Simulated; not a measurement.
**CHF₂+ (SMILES F[CH+]F): one structure at several levels**

How do the functionals fare away from a minimum? The structure is a structure displaced at random from a GFN2-xTB minimum.

Method: single points in def2-TZVPP; program: unnamed code, Gaussian basis.

Correlated methods freeze the cores.

### Step 1. Starting geometry

4 atoms, charge 1, spin multiplicity 1.

Atoms are counted from 1 here; the program's logs count them from 0.

Bond lengths: F1–C2 1.248 Å, C2–F3 1.348 Å, C2–H4 1.074 Å. Angles: F1–C2–F3 106.5°, F1–C2–H4 132.5°, F3–C2–H4 120.8°.

Coordinates:

```xyz
4
charge 1, multiplicity 1
F    -1.09990    0.61070   -0.10940
C     0.04590    0.15810    0.09240
F    -0.03830   -1.17800   -0.06460
H     0.95990    0.61620    0.42270
```

### Step 2. CCSD(T)/def2-TZVPP

Contents of run/in.yaml:

```yaml
crystal:
  periodic: [false, false, false]
  atoms:
    - {symbol: F, position_ang: [-1.099900, 0.610700, -0.109400]}
    - {symbol: C, position_ang: [0.045900, 0.158100, 0.092400]}
    - {symbol: F, position_ang: [-0.038300, -1.178000, -0.064600]}
    - {symbol: H, position_ang: [0.959900, 0.616200, 0.422700]}
basis:
  gaussian: {orbitals: def2-TZVPP}
total_charge: 1
correlation: {method: ccsd_t}
output: {forces: true}
```

No record of the launch command was kept for these runs.

Standard output, cut to the lines that bear on the results:

```text
Functional definition: HF
  name "HF"
  cite "Fock, Z. Phys. 61, 126 (1930) doi:10.1007/BF01340294"
  parent pbe
[...]
698 factors; integrals over basis functions are off by at most 8.2e-4 eV
[...]
mean field -6450.16801925 eV, -237.0393026266 hartree, gradient 3.8e-6 eV, S^2 0.000000; 0 other end points of the search recorded, 0 dependent functions left out
3 core orbitals not correlated: weight in the atoms' cores, before any rotation towards them, 1.000 or more for the frozen orbitals, at most 0.000 for the correlated occupied ones
reference -6450.16801925 eV, -237.0393026266 hartree; 9, 9 occupied and 95, 95 virtual orbitals, 698 factors
second order -17.32172919 eV of doubles, -0.00000000 eV of singles
cycle   1  -16.90693269 eV  change    4.1e-1 eV  update   1.1e-1
[...]
cycle  11  -17.47281292 eV  change   -5.7e-6 eV  update   6.0e-6
perturbative correction -0.63135348 eV, -0.0232018123 hartree
[...]
Total energy: -6468.27218565 eV, -237.7046184703 hartree
Atom 0 at    -1.099900     0.610700    -0.109400 Å, force     1.903833     1.198144     0.391460 eV/Å
Atom 1 at     0.045900     0.158100     0.092400 Å, force    -4.027213    -6.324453    -1.086675 eV/Å
Atom 2 at    -0.038300    -1.178000    -0.064600 Å, force     1.637520     4.424220     0.668899 eV/Å
Atom 3 at     0.959900     0.616200     0.422700 Å, force     0.485860     0.702089     0.026316 eV/Å
Dipole moment:     0.518266     0.433488     0.168695 e Å
```

It took 14 s on 4 threads, shared host; peak memory 0.69 GiB.

### Step 3. PBE0-D4/def2-TZVPP

Edit run/in.yaml of step 2 so:

```diff
@@ -10,3 +10,3 @@
 total_charge: 1
-correlation: {method: ccsd_t}
-output: {forces: true}
+hamiltonian: {xc: pbe0, dispersion: d4}
+output: {forces: true, orbitals: {seedname: orbitals}}
```

Standard output, cut to the lines that bear on the results:

```text
Functional definition: PBE0
  name "PBE0"
  cite "Adamo & Barone, J. Chem. Phys. 110, 6158 (1999) doi:10.1063/1.478522"
  cite "Perdew, Burke & Ernzerhof, Phys. Rev. Lett. 77, 3865 (1996) doi:10.1103/PhysRevLett.77.3865"
[... 1 set-up line as earlier in the session ...]
[...]
551 factors; their error is unknown
[...]
mean field -6472.15243248 eV, -237.8472149112 hartree, gradient 4.3e-5 eV, S^2 0.000000; 0 other end points of the search recorded, 0 dependent functions left out
[...]
reference -6472.15244686 eV, -237.8472154396 hartree; 12, 12 occupied and 95, 95 virtual orbitals, 551 factors
Total energy: -6472.16953448 eV, -237.8478433982 hartree
Atom 0 at    -1.099900     0.610700    -0.109400 Å, force     2.265736     0.981343     0.449476 eV/Å
Atom 1 at     0.045900     0.158100     0.092400 Å, force    -4.493262    -6.466656    -1.222490 eV/Å
Atom 2 at    -0.038300    -1.178000    -0.064600 Å, force     1.608342     4.737466     0.698001 eV/Å
Atom 3 at     0.959900     0.616200     0.422700 Å, force     0.619184     0.747847     0.075013 eV/Å
Dipole moment:     0.515177     0.432205     0.168069 e Å
```

Run time: 0.5 s. Hardware: 4 threads, shared host; peak memory 0.14 GiB.

### Step 4. wB97M-V/def2-TZVPP

Edit run/in.yaml of step 3 so:

```diff
@@ -10,3 +10,3 @@
 total_charge: 1
-hamiltonian: {xc: pbe0, dispersion: d4}
-output: {forces: true, orbitals: {seedname: orbitals}}
+hamiltonian: {xc: {name: wB97M-V}}
+output: {forces: true}
```

Standard output, cut to the lines that bear on the results:

```text
Functional definition: wB97M-V
  name "wB97M-V"
  cite "Mardirossian & Head-Gordon, J. Chem. Phys. 144, 214110 (2016) doi:10.1063/1.4952647"
  cite "Becke, J. Chem. Phys. 107, 8554 (1997) doi:10.1063/1.475007"
  cite "Vydrov & Van Voorhis, J. Chem. Phys. 133, 244103 (2010) doi:10.1063/1.3521275"
  # Of w^i u^j: cxij and so on, Table III.
[...]
  gx(w, u) = 1 - cx + cx01*u + cx10*w
  gss(w, u) = css00 + css04*u^4 + css10*w + css20*w^2 + css43*w^4*u^3
  gos(w, u) = cos00 + cos10*w + (cos20 + cos21*u)*w^2 + (cos60 + cos61*u)*w^6
[...]
      + integral(e_c_pw_mod_opposite_spin*gos(b97_w_opposite, b97_u_opposite)) + vv10(b, c)
551 factors; their error is unknown
114 factors; integrals over basis functions are off by at most 8.6e-6 eV
[...]
mean field -6476.96291330 eV, -238.0239968207 hartree, gradient 8.8e-5 eV, S^2 0.000000; 0 other end points of the search recorded, 0 dependent functions left out
[...]
reference -6476.96293595 eV, -238.0239976529 hartree; 12, 12 occupied and 95, 95 virtual orbitals, 551 factors
Total energy: -6476.96293595 eV, -238.0239976529 hartree
Atom 0 at    -1.099900     0.610700    -0.109400 Å, force     2.008599     1.055572     0.401118 eV/Å
Atom 1 at     0.045900     0.158100     0.092400 Å, force    -4.125383    -6.300159    -1.117736 eV/Å
Atom 2 at    -0.038300    -1.178000    -0.064600 Å, force     1.572340     4.534547     0.668961 eV/Å
Atom 3 at     0.959900     0.616200     0.422700 Å, force     0.544443     0.710040     0.047657 eV/Å
Dipole moment:     0.519749     0.437223     0.169580 e Å
```

Wall time 1.6 s (4 threads, shared host); peak memory 0.18 GiB.

### Step 5. r2SCAN-D4/def2-TZVPP

Edit run/in.yaml of step 4 so:

```diff
@@ -10,3 +10,3 @@
 total_charge: 1
-hamiltonian: {xc: {name: wB97M-V}}
+hamiltonian: {xc: r2scan, dispersion: d4}
 output: {forces: true}
```

Standard output, cut to the lines that bear on the results:

```text
Functional definition: r2SCAN
  name "r2SCAN"
  cite "Furness, Kaplan, Ning, Perdew & Sun, J. Phys. Chem. Lett. 11, 8208 (2020) doi:10.1021/acs.jpclett.0c02405"
  cite "Furness, Kaplan, Ning, Perdew & Sun, J. Phys. Chem. Lett. 11, 9248 (2020) doi:10.1021/acs.jpclett.0c03077"
  parent r2scan
[...]
551 factors; their error is unknown
[...]
mean field -6475.81270438 eV, -237.9817274225 hartree, gradient 1.2e-5 eV, S^2 0.000000; 0 other end points of the search recorded, 0 dependent functions left out
[...]
reference -6475.81270958 eV, -237.9817276135 hartree; 12, 12 occupied and 95, 95 virtual orbitals, 551 factors
Total energy: -6475.81760290 eV, -237.9819074399 hartree
Atom 0 at    -1.099900     0.610700    -0.109400 Å, force     1.817068     1.158896     0.374169 eV/Å
Atom 1 at     0.045900     0.158100     0.092400 Å, force    -4.001253    -6.100856    -1.088269 eV/Å
Atom 2 at    -0.038300    -1.178000    -0.064600 Å, force     1.583722     4.215209     0.642116 eV/Å
Atom 3 at     0.959900     0.616200     0.422700 Å, force     0.600463     0.726751     0.071984 eV/Å
Dipole moment:     0.499786     0.420201     0.163932 e Å
```

It took 0.95 s on 4 threads, shared host; peak memory 0.14 GiB.

### Step 6. PBE-D4/def2-TZVPP

Edit run/in.yaml of step 5 so:

```diff
@@ -10,3 +10,3 @@
 total_charge: 1
-hamiltonian: {xc: r2scan, dispersion: d4}
+hamiltonian: {xc: pbe, dispersion: d4}
 output: {forces: true}
```

The log in run was not kept; the run's report gives a total energy of -6472.418412 eV.

Run time: 0.5 s. Hardware: 4 threads, shared host; peak memory 0.13 GiB.

### Step 7. CAM-B3LYP-D4/def2-TZVPP

Edit run/in.yaml of step 6 so:

```diff
@@ -10,3 +10,3 @@
 total_charge: 1
-hamiltonian: {xc: pbe, dispersion: d4}
+hamiltonian: {xc: {name: CAM-B3LYP}, dispersion: d4}
 output: {forces: true}
```

Standard output, cut to the lines that bear on the results:

```text
Functional definition: CAM-B3LYP
  name "CAM-B3LYP"
  cite "Yanai, Tew & Handy, Chem. Phys. Lett. 393, 51 (2004) doi:10.1016/j.cplett.2004.06.011"
  cite "Iikura, Tsuneda, Yanai & Hirao, J. Chem. Phys. 115, 3540 (2001) doi:10.1063/1.1383587"
  cite "Becke, Phys. Rev. A 38, 3098 (1988) doi:10.1103/PhysRevA.38.3098"
  cite "Lee, Yang & Parr, Phys. Rev. B 37, 785 (1988) doi:10.1103/PhysRevB.37.785"
  cite "Vosko, Wilk & Nusair, Can. J. Phys. 58, 1200 (1980) doi:10.1139/p80-159"
[...]
  # Exact exchange under (alpha + beta erf(omega r))/r, Becke's under what is left of 1/r.
[...]
551 factors; their error is unknown
114 factors; integrals over basis functions are off by at most 1.3e-5 eV
[...]
mean field -6476.74015691 eV, -238.0158106744 hartree, gradient 5.0e-5 eV, S^2 0.000000; 0 other end points of the search recorded, 0 dependent functions left out
[...]
reference -6476.74022592 eV, -238.0158132102 hartree; 12, 12 occupied and 95, 95 virtual orbitals, 551 factors
Total energy: -6476.75684640 eV, -238.0164240017 hartree
Atom 0 at    -1.099900     0.610700    -0.109400 Å, force     2.231473     0.974783     0.439772 eV/Å
Atom 1 at     0.045900     0.158100     0.092400 Å, force    -4.406028    -6.393724    -1.188033 eV/Å
Atom 2 at    -0.038300    -1.178000    -0.064600 Å, force     1.585650     4.683281     0.685999 eV/Å
Atom 3 at     0.959900     0.616200     0.422700 Å, force     0.588906     0.735660     0.062262 eV/Å
Dipole moment:     0.526023     0.440527     0.171381 e Å
```

It took 0.65 s on 4 threads, shared host; peak memory 0.14 GiB.

### Step 8. LC-wPBE/def2-TZVPP

Edit run/in.yaml of step 7 so:

```diff
@@ -10,3 +10,3 @@
 total_charge: 1
-hamiltonian: {xc: {name: CAM-B3LYP}, dispersion: d4}
+hamiltonian: {xc: {name: LC-wPBE}}
 output: {forces: true}
```

The log in run was not kept; the run's report gives a total energy of -6474.851523 eV.

It took 0.65 s on 4 threads, shared host; peak memory 0.13 GiB.

### Step 9. Comparison

```
      method  RMS force component (eV/Å)  RMS error against CCSD(T) (eV/Å)  angle to CCSD(T) forces (°)
     CCSD(T)                       2.678                         reference                    reference
     PBE0-D4                       2.832                             0.216                          3.1
     wB97M-V                       2.701                             0.072                          1.5
   r2SCAN-D4                       2.595                             0.101                          1.3
      PBE-D4                       2.369                             0.420                          6.5
CAM-B3LYP-D4                       2.793                             0.183                          3.0
     LC-wPBE                       2.839                             0.207                          2.7
```

Energy less the free neutral atoms in their ground states at the same level (atoms from separate runs):

Differences are taken before rounding.

```
      method                    rung  energy less atoms (eV)  from CCSD(T) (eV)
      PBE-D4                     GGA                  -6.072             -1.347
   r2SCAN-D4                meta-GGA                  -5.273             -0.548
     PBE0-D4                  hybrid                  -5.145             -0.420
CAM-B3LYP-D4  range-separated hybrid                  -5.086             -0.360
     LC-wPBE  range-separated hybrid                  -5.132             -0.406
     wB97M-V  range-separated hybrid                  -5.251             -0.525
Hartree-Fock            wavefunction                  -0.637             +4.089
         MP2            wavefunction                  -5.396             -0.670
        CCSD            wavefunction                  -4.337             +0.389
     CCSD(T)            wavefunction                  -4.726                  0
```

What each level took, beside its miss in the forces (shared host):

```
      method    time  RMS force error (eV/Å)
     CCSD(T)    14 s                       0
     PBE0-D4   0.5 s                   0.216
     wB97M-V   1.6 s                   0.072
   r2SCAN-D4  0.95 s                   0.101
      PBE-D4   0.5 s                   0.420
CAM-B3LYP-D4  0.65 s                   0.183
     LC-wPBE  0.65 s                   0.207
```

### Step 10. Results

```
                                  quantity                                                                                                value
energy less free atoms, CCSD(T)/def2-TZVPP                                                                                            -4.726 eV
                       RMS force component                                                                 2.369 to 2.839 eV/Å over the methods
                           RMS force error  PBE0-D4 0.216, wB97M-V 0.072, r2SCAN-D4 0.101, PBE-D4 0.420, CAM-B3LYP-D4 0.183, LC-wPBE 0.207 eV/Å
                    HOMO and LUMO, PBE0-D4                                                                                 -21.00 and -11.86 eV
                             T1 diagnostic                                                                                                0.021
```

**Reading.** Against CCSD(T) the functionals' energies less atoms differ by -1.347 to -0.360 eV, PBE-D4 by -1.347 eV. A larger basis would deepen the CCSD(T) value, while the functionals are nearly converged already, so the order here is not reliable. On forces the order runs from wB97M-V to PBE-D4. Frozen-core CCSD(T) forces in triple zeta carry basis errors of their own, and this is one geometry, so small gaps rank nothing.
